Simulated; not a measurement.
According to plane-wave PAW PBEsol, Bi in the A7 (α-As type) structure (R-3m) relaxes to a = 4.525 Å, c = 11.651 Å.

Electronic character: no gap, with almost no states at the Fermi level (zero-gap or semimetallic).

Measured, for comparison: V (Å³/atom) 35.13 [static lattice; 0 K; as given in K. Lejaeghere, V. Van Speybroeck, G. Van Oost et al., Critical reviews in solid state and materials sciences (2013), arXiv:1204.2733] against 34.44. The calculation is for a static lattice.

Symmetry was held in the PBEsol relaxation. Axis ratios of metals converge slowly with the k-mesh, so a and c are less sure than the volume. Spin–orbit coupling is left out wherever it is not named.

Potentials: the earlier of the program's two PAW sets. The files were generated under PBE; for other functionals the program regenerates the frozen cores, and for LDA and PBEsol the local potential too.
